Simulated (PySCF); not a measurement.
**C2 (SMILES [C]#[C]): CCSD(T)/STO-3G**

What is the vertical singlet–triplet gap of C2 at CCSD(T)/STO-3G? 

Program for the calculation: PySCF 2.14.0.

22 further runs of the same task are left out: 11 that didn't finish, 11 set aside as unsound or not needed.

**What is known from experiment.**

Q: What is the electron affinity?
A: Photoelectron imaging of mass-selected C$_2^-$ at 355 nm gives an adiabatic value of $3.2727 \pm 0.0004$ eV, from a fitted band origin [1]. Zero-point energy raises it by roughly 0.005 eV over the difference between the potential minima, well beyond the error bar.

Q: How far above the ground state is the first excited state?
A: The $a\,^3\Pi_u$ term energy $T_e$ is $718.318 \pm 0.001$ cm$^{-1}$, quoted from flame-emission work and used to calibrate the electron affinity [1].

Q: What is the vibrational frequency?
A: The harmonic constant $\omega_e$ of the ground state, quoted from earlier work, is $1854.5 \pm 0.8$ cm$^{-1}$ [1].

Q: How strong is the bond?
A: A measured dissociation energy of 602 kJ/mol is quoted [1]. Counted from the lowest vibrational level, a dissociation energy is about 11 kJ/mol smaller than the well depth.

Q: Where does C$_2$ absorb in the ultraviolet?
A: In neon ice at 6.5 K, the 0–0 transition from the ground state to the $D\,^1\Sigma_u^+$ state (Mulliken system) appears at 232.2 nm [3]. In solid argon, a band assigned to C$_2$ from earlier literature lies at 238.5 nm [2]. The different hosts probably account for the gap.

Sources

[1] "The dicarbon bonding puzzle viewed with photoelectron imaging" (2019, doi:10.1038/s41467-019-13039-y)
[2] "Laboratory experiments on the low temperature formation of carbonaceous grains in the ISM" (2017, arXiv:1710.08445)
[3] "Separate silicate and carbonaceous solids formed from mixed atomic and molecular species diffusing in neon ice" (2020, arXiv:2002.10728)

This is context; the session makes no direct comparison.

**1. The system as given**

C2: 2 atoms, total charge 0, spin state singlet. As SMILES, `[C]#[C]`. Geometry: relaxed at PBE0-D4/def2-TZVP.

Bond lengths: C1–C2 1.246 Å.

**2. A single-point energy at CCSD(T)/STO-3G**

The input, input.py:

```python
# C2
from pyscf import gto, scf, cc

mol = gto.Mole()
mol.atom = '''
C      0.000000     0.000000    -0.042700
C      0.000000     0.000000     1.203460
'''
mol.max_memory = 1860
mol.verbose = 3
mol.basis = 'sto-3g'
mol.build()

hf = scf.RHF(mol)
hf.conv_tol = 1e-10
hf.kernel()
if not hf.converged:
    hf = hf.newton().run(hf.mo_coeff, hf.mo_occ)

mycc = cc.CCSD(hf, frozen=2)
mycc.kernel()
e_t = mycc.ccsd_t()
e_tot = mycc.e_tot + e_t
print(f'total energy: {e_tot:.8f} hartree')
```

Command:

```console
$ OMP_NUM_THREADS=1 python input.py
```

The log of the run:

```text
converged SCF energy = -74.4218826813531
E(CCSD) = -74.67397631652119  E_corr = -0.252093635168142
CCSD(T) correction = -0.0130284995375916
total energy: -74.68700482 hartree
```

Wall time 0.75 s (1 thread of Arm Neoverse V1, shared host); peak memory 0.1 GiB.

**3. The triplet, same level**

The input, run.py:

```python
from pyscf import gto, scf, cc

mol = gto.Mole()
mol.atom = '''
C        0.000000       0.000000      -0.042700
C        0.000000       0.000000       1.203460
'''
mol.max_memory = 1860
mol.spin = 2
mol.verbose = 3
mol.basis = 'sto-3g'
mol.build()

mf = scf.UHF(mol)
mf.conv_tol = 1e-10
mf.kernel()
if not mf.converged:
    mf = mf.newton().run(mf.mo_coeff, mf.mo_occ)

mycc = cc.CCSD(mf, frozen=2)
mycc.kernel()
e_t = mycc.ccsd_t()
energy = mycc.e_tot + e_t
print('E(%s) = %.9f' % ('CCSD(T)', energy))
```

Command:

```console
$ OMP_NUM_THREADS=1 python run.py
```

The log of the run:

```text
WARN: HOMO -0.0970763904305383 >= LUMO -0.180554500799432

converged SCF energy = -74.493803102922  <S^2> = 2.0072838  2S+1 = 3.004852
E(UCCSD) = -74.635268062181  E_corr = -0.1414649592589532
UCCSD(T) correction = -0.00266720252045967
E(CCSD(T)) = -74.637935265
```

Wall time 0.7 s (1 thread of Arm Neoverse V1, shared host); peak memory 0.1 GiB.

**4. Summary of results**

Level: CCSD(T)/STO-3G, 2 core orbitals frozen.

```
                                                           quantity         value
                                              singlet: total energy  -74.68700 Eh
                      singlet: dipole moment (Hartree–Fock density)        0.00 D
                       singlet: HOMO energy (Hartree–Fock orbitals)     -10.03 eV
                       singlet: LUMO energy (Hartree–Fock orbitals)       0.88 eV
                     singlet: HOMO–LUMO gap (Hartree–Fock orbitals)      10.91 eV
               singlet: correlation energy (2 core orbitals frozen)    -265.1 mEh
                                            singlet: (T) correction    -13.03 mEh
                                             singlet: T1 diagnostic         0.044
                                              triplet: total energy  -74.63794 Eh
                      triplet: dipole moment (Hartree–Fock density)        0.00 D
triplet: HOMO energy (Hartree–Fock orbitals) (highest over α and β)      -9.02 eV
 triplet: LUMO energy (Hartree–Fock orbitals) (lowest over α and β)       2.78 eV
               triplet: correlation energy (2 core orbitals frozen)    -144.1 mEh
                                            triplet: (T) correction     -2.67 mEh
                         triplet: ⟨S²⟩ of the reference determinant         2.007
                                             triplet: T1 diagnostic         0.019
                   vertical energy of the triplet above the singlet      1.335 eV
```

In words: At this shape the triplet lies 1.34 eV (129 kJ/mol) above the singlet. In a minimal basis such a difference can be off by several eV, whatever the method. The T1 diagnostic (singlet) of 0.044 is above the customary mark for such species, so a single reference may not serve. The triples (singlet) make up 4.9 % of the correlation energy. The triples (triplet) make up 1.9 % of the correlation energy.
